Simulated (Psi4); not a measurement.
**HNC (hydrogen isocyanide): a chain of runs**

We compute a geometry optimisation (singlet HNC, PBE0-D4/def2-SVP), then a single-point energy (doublet CHN+, UPBE0-D4/def2-SVP), then a structure relaxation (doublet CHN+, UPBE0-D4/def2-SVP), then a single-point energy (singlet HNC, PBE0-D4/def2-SVP) of CHN. 

The results are computed with Psi4 1.11.

**Measured values to compare with.**

From NIST CCCBDB, for the gas: dipole moment 3.05 D.

The runs below are set against these values where they give the same quantity.

## 1. Starting point

The species is HNC (3 atoms), meant as a singlet with charge 0. As SMILES, `[C-]#[NH+]`. The shape is that of a PBE0-D4/def2-TZVP optimisation. The run starts from this shape.

Bond lengths: C1–N2 1.163 Å, N2–H3 0.997 Å. Angles: C1–N2–H3 180.0°.

## 2. A geometry optimisation at PBE0-D4/def2-SVP (density fitting) (run 1)

job.inp reads:

```
memory 1.6 GB

molecule system {
  C     -0.623470     0.883520    -0.241540
  N      0.031410    -0.044070     0.012200
  H      0.592060    -0.839450     0.229340
}


opt("pbe0-d4/def2-SVP")
```

The run is started by

```console
$ psi4 -n 1 job.inp job.out
```

job.out:

```text
Psi4 1.11 release

gradient() will perform analytic gradient computation.

   => Loading Basis Set <=

    Name: DEF2-SVP
    Role: ORBITAL
    Keyword: BASIS

   => PBE0-D4(BJ,EEQ)ATM: Empirical Dispersion <=

        a1 =       0.400856
        a2 =       5.029288
       alp =      16.000000
        s6 =       1.000000
        s8 =       1.200655
        s9 =       1.000000
        ga =       3.000000
        gc =       2.000000
        wf =       6.000000

         ---------------------------------------------------------
                                   SCF
                              RKS Reference
                        1 Threads,   1525 MiB Core
         ---------------------------------------------------------

  ==> Geometry <==

    Molecular point group: cs
    Full point group: Cs

    Geometry (in Angstrom), charge = 0, multiplicity = 1:

       Center              X                  Y                   Z               Mass
    ------------   -----------------  -----------------  -----------------  -----------------
         C           -0.411262565635     0.546283626484     0.000000000000    12.000000000000
         N            0.288549377371    -0.383199162236     0.000000000000    14.003074004430
         H            0.887626794088    -1.180202170561     0.000000000000     1.007825032230

  Running in cs symmetry.

  Rotational constants: A = 35035000.67753  B =      1.52824  C =      1.52824 [cm^-1]
  Rotational constants: A = 1050322896914.94617  B =  45815.61654  C =  45815.61454 [MHz]
  Nuclear repulsion =   24.287414571477516

  Charge       = 0
  Multiplicity = 1
  Electrons    = 14
  Nalpha       = 7
  Nbeta        = 7

  ==> Algorithm <==

  SCF Algorithm Type is DF.
  DIIS enabled.
  MOM disabled.
  Fractional occupation disabled.
  Guess Type is SAD.
  Energy threshold   = 1.00e-08
  Density threshold  = 1.00e-08
  Integral threshold = 1.00e-12

  ==> Primary Basis <==

  Basis Set: DEF2-SVP
    Blend: DEF2-SVP
    Number of shells: 15
    Number of basis functions: 33
    Number of Cartesian functions: 35
    Spherical Harmonics?: true
    Max angular momentum: 2

  ==> DFT Potential <==

   => LibXC <=

    Version 7.1.2

   => Composite Functional: PBE0-D4BJEEQATM <=

    PBE0-d4bjeeqatm Hyb-GGA Exchange-Correlation Functional

    Deriv               =              1
    GGA                 =           TRUE
    Meta                =          FALSE

    Exchange Hybrid     =           TRUE
    MP2 Hybrid          =          FALSE

   => Exchange Functionals <=

    0.7500   Perdew, Burke & Ernzerhof

   => Exact (HF) Exchange <=

    0.2500               HF

   => Correlation Functionals <=

    1.0000   Perdew, Burke & Ernzerhof

   => LibXC Density Thresholds  <==

    XC_HYB_GGA_XC_PBEH:  1.00E-15

   => Molecular Quadrature <=

    Radial Scheme          =       TREUTLER
    Pruning Scheme         =           NONE
    Nuclear Scheme         =       TREUTLER

    Blocking Scheme        =         OCTREE
    BS radius alpha        =              1
    Pruning alpha          =              1
    Radial Points          =             75
    Spherical Points       =            302
    Total Points           =          65089
    Total Blocks           =            546
    Max Points             =            256
    Max Functions          =             33
    Weights Tolerance      =       1.00E-15

   => Loading Basis Set <=

    Name: (DEF2-SVP AUX)
    Role: JKFIT
    Keyword: DF_BASIS_SCF

  ==> Integral Setup <==

  DFHelper Memory: AOs need 0.002 GiB; user supplied 1.058 GiB.
  SCF_SUBTYPE=INCORE selected. In-core MEM_DF algorithm will be used.
  Using in-core AOs.

  ==> MemDFJK: Density-Fitted J/K Matrices <==

    J tasked:                   Yes
    K tasked:                   Yes
    wK tasked:                   No
    Memory [MiB]:              1083
    Algorithm:                 Core
    Schwarz Cutoff:           1E-12
    Mask sparsity (%):       0.0000
    Fitting Condition:        1E-10

   => Auxiliary Basis Set <=

  Basis Set: (DEF2-SVP AUX)
    Blend: DEF2-UNIVERSAL-JKFIT
    Number of shells: 56
    Number of basis functions: 170
    Number of Cartesian functions: 202
    Spherical Harmonics?: true
    Max angular momentum: 4

  Cached 100.0% of DFT collocation blocks in 0.060 [GiB].

  Minimum eigenvalue in the overlap matrix is 8.1967571536E-03.
  Reciprocal condition number of the overlap matrix is 2.0995701523E-03.
    Using symmetric orthogonalization.

  ==> Pre-Iterations <==

  SCF Guess: Superposition of Atomic Densities via on-the-fly atomic UHF (no occupation information).

   -------------------------
    Irrep   Nso     Nmo
   -------------------------
     A'        24      24
     A"         9       9
   -------------------------
    Total      33      33
   -------------------------

  ==> Iterations <==

                           Total Energy        Delta E     RMS |[F,P]|

   @DF-RKS iter SAD:   -92.72195424832324   -9.27220e+01   0.00000e+00
[... 1 line left out ...]
   @DF-RKS iter   2:   -93.13311019904128   -2.97169e-03   1.68492e-02 DIIS/ADIIS
[... 1 line left out ...]
   @DF-RKS iter   4:   -93.21568751296985   -1.09253e-02   6.33624e-04 DIIS/ADIIS
[... 1 line left out ...]
   @DF-RKS iter   6:   -93.21580684776579   -3.40849e-07   3.51429e-06 DIIS
[... 1 line left out ...]
   @DF-RKS iter   8:   -93.21580685119862   -3.22729e-11   2.90140e-08 DIIS
[... 1 line left out ...]
  Energy and wave function converged.
[... 29 lines left out ...]
  @DF-RKS Final Energy:   -93.21580685119899
[... 4 lines left out ...]
    One-Electron Energy =                -173.2535849858109032
[... 1 line left out ...]
    DFT Exchange-Correlation Energy =      -9.4671472890937416
[... 1 line left out ...]
    VV10 Nonlocal Energy =                  0.0000000000000000
[... 15 lines left out ...]
 Dipole X            :         -0.0858752            0.8312849            0.7454098
[... 1 line left out ...]
 Dipole Z            :          0.0000000            0.0000000            0.0000000
[... 113 lines left out ...]
	                                 ==> Convergence Check <==
[... 6 lines left out ...]
	   Step    Total Energy     Delta E     Max Force     RMS Force      Max Disp      RMS Disp   ~
[... 76 lines left out ...]
    Weights Tolerance      =       1.00E-15
[... 42 lines left out ...]
   @DF-RKS iter   0:   -93.20793114410797   -9.32079e+01   1.10412e-03
[... 1 line left out ...]
   @DF-RKS iter   2:   -93.21568874567278    2.18847e-04   1.01265e-03 DIIS/ADIIS
[... 1 line left out ...]
   @DF-RKS iter   4:   -93.21598257651681   -1.06601e-06   1.42127e-05 DIIS
[... 1 line left out ...]
   @DF-RKS iter   6:   -93.21598264326161   -6.78142e-11   4.48531e-08 DIIS
[... 1 line left out ...]
  Energy and wave function converged.
[... 12 lines left out ...]
  @DF-RKS Final Energy:   -93.21598264326255
[... 4 lines left out ...]
    One-Electron Energy =                -172.9477941521088269
[... 1 line left out ...]
    DFT Exchange-Correlation Energy =      -9.4592917625412607
[... 1 line left out ...]
    VV10 Nonlocal Energy =                  0.0000000000000000
[... 15 lines left out ...]
 Dipole X            :         -0.0944819            0.8369713            0.7424893
[... 1 line left out ...]
 Dipole Z            :          0.0000000            0.0000000            0.0000000
[... 82 lines left out ...]
	                                 ==> Convergence Check <==
[... 6 lines left out ...]
	   Step    Total Energy     Delta E     Max Force     RMS Force      Max Disp      RMS Disp
[... 68 lines left out ...]
                           Total Energy        Delta E     RMS |[F,P]|
[... 2 lines left out ...]
   @DF-RKS iter   1:   -93.21598284458788   -4.09158e-05   5.01916e-06 DIIS
[... 1 line left out ...]
   @DF-RKS iter   3:   -93.21598285190734   -2.75787e-09   5.66843e-07 DIIS
[... 1 line left out ...]
   @DF-RKS iter   5:   -93.21598285202167   -5.01643e-11   2.35235e-08 DIIS
[... 1 line left out ...]
  Energy and wave function converged.
[... 1 line left out ...]
  ==> Post-Iterations <==

   Electrons on quadrature grid:
      Ntotal   =   14.0000003345 ; deviation = 3.345e-07

    Orbital Energies [Eh]
    ---------------------

    Doubly Occupied:

       1Ap   -14.437193     2Ap   -10.286937     3Ap    -0.964247
       4Ap    -0.681438     5Ap    -0.394308     1App   -0.394308
       6Ap    -0.327107

    Virtual:

       7Ap     0.026807     2App    0.026808     8Ap     0.059758
       9Ap     0.274948    10Ap     0.404679    11Ap     0.487653
      12Ap     0.518010     3App    0.518010    13Ap     0.778339
[... 5 lines of this table left out ...]
      23Ap     2.979596    24Ap     3.825513

    Final Occupation by Irrep:
             Ap   App
    DOCC [     6,    1 ]
    NA   [     6,    1 ]
    NB   [     6,    1 ]

  @DF-RKS Final Energy:   -93.21598285202182

   => Energetics <=

    Nuclear Repulsion Energy =             24.1231363159536656
    One-Electron Energy =                -172.9425402855660252
    Two-Electron Energy =                  65.0632229803373292
    DFT Exchange-Correlation Energy =      -9.4592197498890762
    Empirical Dispersion Energy =          -0.0005821128577339
    VV10 Nonlocal Energy =                  0.0000000000000000
    Total Energy =                        -93.2159828520218241

Computation Completed

Properties will be evaluated at   0.000000,   0.000000,   0.000000 [a0]

Properties computed using the SCF density matrix

 Multipole Moments:

 ------------------------------------------------------------------------------------
     Multipole            Electronic (a.u.)      Nuclear  (a.u.)        Total (a.u.)
 ------------------------------------------------------------------------------------

 L = 1.  Multiply by 2.5417464519 to convert [e a0] to [Debye]
 Dipole X            :         -0.0947322            0.8368787            0.7421465
 Dipole Y            :          0.1259494           -1.1125837           -0.9866344
 Dipole Z            :          0.0000000            0.0000000            0.0000000
 Magnitude           :                                                    1.2345966

 ------------------------------------------------------------------------------------

	total time  =          1 seconds =       0.02 minutes

         ------------------------------------------------------------
                                   SCF GRAD
         ------------------------------------------------------------

  ==> Geometry <==

    Molecular point group: cs
    Full point group: Cs

    Geometry (in Angstrom), charge = 0, multiplicity = 1:

       Center              X                  Y                   Z               Mass
    ------------   -----------------  -----------------  -----------------  -----------------
         C           -0.414014539406     0.550078381147     0.000000000000    12.000000000000
         N            0.290477817376    -0.385890576296     0.000000000000    14.003074004430
         H            0.893599653421    -1.187990214561     0.000000000000     1.007825032230

  Nuclear repulsion =   24.123136315953666

   => Molecular Quadrature <=

    Radial Scheme          =       TREUTLER
    Pruning Scheme         =           NONE
    Nuclear Scheme         =       TREUTLER

    Blocking Scheme        =         OCTREE
    BS radius alpha        =              1
    Pruning alpha          =              1
    Radial Points          =             75
    Spherical Points       =            302
    Total Points           =          65093
    Total Blocks           =            549
    Max Points             =            255
    Max Functions          =             33
    Weights Tolerance      =       1.00E-15

  -Total Gradient:
     Atom            X                  Y                   Z
    ------   -----------------  -----------------  -----------------
       1       -0.000012860195     0.000004791593     0.000000000000
       2        0.000034819471    -0.000019640189     0.000000000000
       3       -0.000020256543     0.000012583388     0.000000000000

	total time  =          0 seconds =       0.00 minutes

    			-----------------------------------------

    			 OPTKING 3.0: for geometry optimizations

    			        with contributions from

    			-----------------------------------------

	                            ===> Fragment 1 <==

	 Z (Atomic Numbers)          Masses                          Geom
	       6.000000            12.000000         -0.78237409  1.03949749  0.00000000
	       7.000000            14.003074          0.54892352 -0.72922750  0.00000000
	       1.000000             1.007825          1.68865861 -2.24497615  0.00000000

	 - Coordinate -           - BOHR/RAD -       - ANG/DEG -
	 R(1,2)           =         2.213762           1.171472
	 R(2,3)           =         1.896441           1.003554
	 L(1,2,3)         =         3.141108         179.972233
	 l(1,2,3)         =         3.141593         180.000000

	        --- Internal Coordinate Step in ANG or DEG, aJ/ANG or AJ/DEG ---
	-------------------------------------------------------------------------------
	           Coordinate      Previous         Force          Change          New
	           ----------      --------        ------          ------        ------
	               R(1,2)       1.17147       -0.00010       -0.00000       1.17147
	               R(2,3)       1.00355        0.00019        0.00002       1.00358
	             L(1,2,3)     179.97223        0.00000        0.00565     179.97788
	             l(1,2,3)     180.00000        0.00000        0.00000     180.00000
	-------------------------------------------------------------------------------

	                                 ==> Convergence Check <==

	Measures of convergence in internal coordinates in au.

	Criteria marked as inactive (o), active & met (*), and active & unmet ( ).

	----------------------------------------------------------------------------------------------
	   Step    Total Energy     Delta E     Max Force     RMS Force      Max Disp      RMS Disp
	----------------------------------------------------------------------------------------------
	  Convergence Criteria     1.00e-06 *    3.00e-04 *             o    1.20e-03 *             o
	----------------------------------------------------------------------------------------------
	     3     -93.21598285   -2.09e-07 *    2.32e-05 *    1.55e-05 o    9.86e-05 *    5.37e-05 o  ~
	----------------------------------------------------------------------------------------------

Next Geometry in Ang
	Fragment 1 (Ang)

	    C  -0.4140040754   0.5500916766   0.0000000000
	    N   0.2904441137  -0.3859047340   0.0000000000
	    H   0.8936228931  -1.1879893523   0.0000000000

    Final optimized geometry and variables:
    Molecular point group: cs
    Full point group: Cs

    Geometry (in Angstrom), charge = 0, multiplicity = 1:

    C           -0.414014539406     0.550078381147     0.000000000000
    N            0.290477817376    -0.385890576296     0.000000000000
    H            0.893599653421    -1.187990214561     0.000000000000

    Psi4 run time: 0:00:06.35

[set-up sections that repeat, and orbital energies of the middle runs, are left out above]
```

The script printed:

```text
Optimizer: Optimization complete!
```

It took 7.5 s on 1 thread of INTEL XEON PLATINUM 8581C at 2.10GHz (Emerald Rapids), shared host; peak memory 0.29 GiB.

Steps, from the record of the run:

| step | energy from the first frame kept (eV) | largest force (eV/Å) |
| --- | --- | --- |
| 0 | 0.0000 | 0.9470 |
| 1 | -0.0048 | 0.0434 |
| 2 | -0.0048 | 0.0021 |

After the run. Bond lengths: C1–N2 1.171 Å, N2–H3 1.004 Å. Angles: C1–N2–H3 180.0°.

## 3. The doublet cation: the energy at UPBE0-D4/def2-SVP (density fitting) (run 2)

chn.dat reads:

```
memory 1.6 GB

molecule geom {
  1 2
  C     -1.18306115     1.67676722    -0.45831528
  N      0.06277292    -0.08835603     0.02436235
  H      1.12938537    -1.60101755     0.43749805
  units bohr
}

set reference uks

energy("pbe0-d4/def2-SVP")
```

The run is started by

```console
$ psi4 -i chn.dat -o chn.out -n 1
```

chn.out (excerpt; [...] marks lines left out):

```text
[...]
  Running in cs symmetry.
[...]
  Nuclear repulsion =   24.123139728834158
[...]
  Multiplicity = 2
[...]
  Nalpha       = 7
  Nbeta        = 6
[...]
    Number of basis functions: 33
[...]
   @DF-UKS iter   1:   -92.68721271021504    2.16238e-02   1.75970e-02 DIIS/ADIIS
[...]
   @DF-UKS iter   9:   -92.77809072976453   -1.12384e-09   3.99128e-07 DIIS
[...]
   @S^2 Observed:                7.976615135E-01
[...]
    Orbital Energies [Eh]
    ---------------------
    Alpha Occupied:
       1Ap   -14.810730     2Ap   -10.749911     3Ap    -1.320557
       4Ap    -1.010032     5Ap    -0.811617     6Ap    -0.746376
       1App   -0.746376
    Alpha Virtual:
       7Ap    -0.348959     2App   -0.348959     8Ap    -0.168258
       9Ap    -0.017427    10Ap     0.087667    11Ap     0.144809
       3App    0.181555    12Ap     0.181555    13Ap     0.482462
       4App    0.482462    14Ap     0.527859    15Ap     0.667162
      16Ap     0.964484     5App    0.996050    17Ap     0.996053
       6App    1.224961    18Ap     1.224961    19Ap     1.506266
[...]
  @DF-UKS Final Energy:   -92.77809072976453
   => Energetics <=
    Nuclear Repulsion Energy =             24.1231397288341576
    One-Electron Energy =                -167.6941243165614424
    Two-Electron Energy =                  59.9935937629734539
    DFT Exchange-Correlation Energy =      -9.2003016707476863
    Empirical Dispersion Energy =          -0.0003982342630081
    VV10 Nonlocal Energy =                  0.0000000000000000
    Total Energy =                        -92.7780907297645143
  UHF NO Occupations:
  HONO-2 :    1App 1.9880981
  HONO-1 :    5 Ap 1.9880981
[...]
 Multipole Moments:
 ------------------------------------------------------------------------------------
     Multipole            Electronic (a.u.)      Nuclear  (a.u.)        Total (a.u.)
 ------------------------------------------------------------------------------------
 L = 1.  Multiply by 2.5417464519 to convert [e a0] to [Debye]
 Dipole X            :         -0.7276379            0.8367983            0.1091604
 Dipole Y            :          0.9670990           -1.1126438           -0.1455448
 Dipole Z            :          0.0000000            0.0000000            0.0000000
 Magnitude           :                                                    0.1819321
[...]
```

It took 4.2 s on 1 thread of INTEL XEON PLATINUM 8581C at 2.10GHz (Emerald Rapids), shared host; peak memory 0.26 GiB.

(Part 1 of 2 ends here.)
